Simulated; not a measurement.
**BCl2(NH2) (BCl₂H₂N): a short trajectory**

What does BCl2(NH2) (BCl₂H₂N) do in its first 30 fs with a Nosé-Hoover thermostat, with the temperature set to 700 K?

Computed with an electronic-structure code, Gaussian basis. Level: revPBE/def2-SVP with D3(BJ) with three-body dispersion.

**1. Structure used throughout**

The geometry comes from an earlier relaxation with PBE-D4 in a triple-zeta def2 set; it is a stationary point.

6 atoms, charge 0, spin multiplicity 1.

Atoms are counted from 1 here; the program's logs count them from 0.

Bond lengths: B1–Cl2 1.771 Å, B1–Cl3 1.771 Å, B1–N4 1.394 Å, N4–H5 1.014 Å, N4–H6 1.014 Å. Angles: Cl2–B1–Cl3 119.6°, Cl2–B1–N4 120.2°, Cl3–B1–N4 120.2°, B1–N4–H5 122.4°, B1–N4–H6 122.4°, H5–N4–H6 115.3°.

**2. Dynamics**

in.yaml reads:

```yaml
crystal:
  periodic: [false, false, false]
  atoms:
    - {symbol: B, position_ang: [0.289543, 0.503360, 0.003611]}
    - {symbol: Cl, position_ang: [1.997381, 0.545712, 0.470503]}
    - {symbol: Cl, position_ang: [-0.529061, 2.005661, -0.454079]}
    - {symbol: N, position_ang: [-0.405629, -0.704656, -0.004276]}
    - {symbol: H, position_ang: [-1.382944, -0.766604, -0.266531]}
    - {symbol: H, position_ang: [0.030711, -1.583472, 0.250772]}
basis:
  gaussian: {orbitals: def2-SVP}
hamiltonian: {xc: {name: revPBE}, dispersion: d3bjatm}
md: {timestep: 2 fs, n_steps: 15, ensemble: nvt_nose_hoover, temperature: 700, initial_velocities: maxwell_boltzmann, seed: 388}
scf: {omitted_lower_state_checks: [starts]}
```

The run is started by

```console
> dft run in.yaml --threads 4 --pin off --events-out ev --progress --plain --max-ram 3916MiB
```

Log, shortened:

```text
Functional definition: revPBE
  name "revPBE"
  cite "Zhang & Yang, Phys. Rev. Lett. 80, 890 (1998) doi:10.1103/PhysRevLett.80.890"
  cite "Perdew, Burke & Ernzerhof, Phys. Rev. Lett. 77, 3865 (1996) doi:10.1103/PhysRevLett.77.3865"
[...]
832 factors; their error is unknown
[...]
mean field -27233.15709715 eV, -1000.8000640236 hartree, gradient 4.9e-5 eV, S^2 0.000000; 0 other end points of the search recorded, 0 dependent functions left out
[...]
reference -27233.15713026 eV, -1000.8000652403 hartree; 24, 24 occupied and 50, 50 virtual orbitals, 832 factors
md step     0: t =     0.00 fs  T =   700.0 K  F+E_penalty+E_count = -27233.49477763 eV  E_kin = 0.361928 eV  conserved = -27233.13284964 eV  (25 SCF iters)
[...]
md step     4: t =     8.00 fs  T =   254.3 K  F+E_penalty+E_count = -27233.24635655 eV  E_kin = 0.131498 eV  conserved = -27233.11510289 eV  (27 SCF iters, 5 dispersion substeps)
[...]
md step     8: t =    16.00 fs  T =   182.5 K  F+E_penalty+E_count = -27233.18953775 eV  E_kin = 0.094341 eV  conserved = -27233.09639686 eV  (29 SCF iters, 5 dispersion substeps)
[...]
md step    12: t =    24.00 fs  T =   461.2 K  F+E_penalty+E_count = -27233.33190856 eV  E_kin = 0.238434 eV  conserved = -27233.09766744 eV  (27 SCF iters, 5 dispersion substeps)
[...]
md step    14: t =    28.00 fs  T =   390.6 K  F+E_penalty+E_count = -27233.30119724 eV  E_kin = 0.201939 eV  conserved = -27233.10598785 eV  (27 SCF iters, 5 dispersion substeps)
[...]
md step    15: t =    30.00 fs  T =   340.7 K  F+E_penalty+E_count = -27233.28107953 eV  E_kin = 0.176149 eV  conserved = -27233.11274877 eV  (12 SCF iters, 5 dispersion substeps)
Total energy: -27233.28111381 eV, -1000.8046215516 hartree
Atom 0 at     0.323732     0.465691     0.010189 Å, force    -1.653481    -0.529066    -0.291123 eV/Å
Atom 1 at     1.996127     0.546267     0.470396 Å, force     0.774014     0.030292     0.198577 eV/Å
Atom 2 at    -0.537439     2.054676    -0.462137 Å, force     0.502574    -1.361327     0.311552 eV/Å
Atom 3 at    -0.395067    -0.787229     0.011020 Å, force    -0.918279     0.442542    -0.322209 eV/Å
Atom 4 at    -1.404335    -0.775752    -0.275074 Å, force     0.994949     0.129502     0.264555 eV/Å
Atom 5 at    -0.122582    -1.766234     0.263357 Å, force     0.300224     1.288057    -0.161352 eV/Å
Dipole moment:    -0.243217    -0.581362     0.025912 e Å
Checks for a lower state left out: starts
```

Run time: 6.5 s. Hardware: 4 threads of Arm Neoverse V2, shared host.

**3. The trajectory**

Step by step, with energies from the first frame:

| time (fs) | T (K) | potential (meV) | conserved (meV) | B1–Cl2 (Å) |
| --- | --- | --- | --- | --- |
| 0.0 | 700 | 0.0 | 0.00 | 1.771 |
| 2.0 | 587 | 80.3 | 21.85 | 1.806 |
| 4.0 | 490 | 124.7 | 15.96 | 1.838 |
| 6.0 | 345 | 199.7 | 16.01 | 1.866 |
| 8.0 | 254 | 248.4 | 17.75 | 1.889 |
| 10.0 | 239 | 255.2 | 16.65 | 1.905 |
| 12.0 | 198 | 285.4 | 25.11 | 1.914 |
| 14.0 | 237 | 244.4 | 4.37 | 1.916 |
| 16.0 | 182 | 305.2 | 36.45 | 1.912 |
| 18.0 | 277 | 233.4 | 13.19 | 1.902 |
| 20.0 | 287 | 247.4 | 31.75 | 1.885 |
| 22.0 | 443 | 145.3 | 9.43 | 1.861 |
| 24.0 | 461 | 162.9 | 35.18 | 1.831 |
| 26.0 | 510 | 113.1 | 9.12 | 1.798 |
| 28.0 | 391 | 193.6 | 26.86 | 1.766 |
| 30.0 | 341 | 213.7 | 20.10 | 1.736 |

Positions (Å) and forces (eV/Å) at 30.0 fs:

```xyz
6

B     0.324    0.466    0.010   -1.653   -0.529   -0.291
Cl    1.996    0.546    0.470    0.774    0.030    0.199
Cl   -0.537    2.055   -0.462    0.503   -1.361    0.312
N    -0.395   -0.787    0.011   -0.918    0.443   -0.322
H    -1.404   -0.776   -0.275    0.995    0.130    0.265
H    -0.123   -1.766    0.263    0.300    1.288   -0.161
```

**4. Outcome**

| quantity | value |
| --- | --- |
| length | 15 steps of 2.0 fs |
| temperature, first and last frame | 700, 341 K |
| temperature, second half | mean 362 K, from 182 to 510 K |
| swing of the potential | 305 meV |
| largest change of the conserved energy | 36.45 meV |
| range of B1–Cl2 | 1.736 to 1.916 Å |

What this shows: From 700 K at the start the temperature swings between 182 and 700 K: with 6 atoms it has no steady value yet; energy flows between kinetic and potential parts, and any thermostat adds or takes heat. The conserved energy moves by 36.45 meV, 11.9 % of the potential's swing: the step is long for the fastest motion. B1–Cl2 swings most, by 0.18 Å; no bond breaks. A run of 30 fs gives no averages.
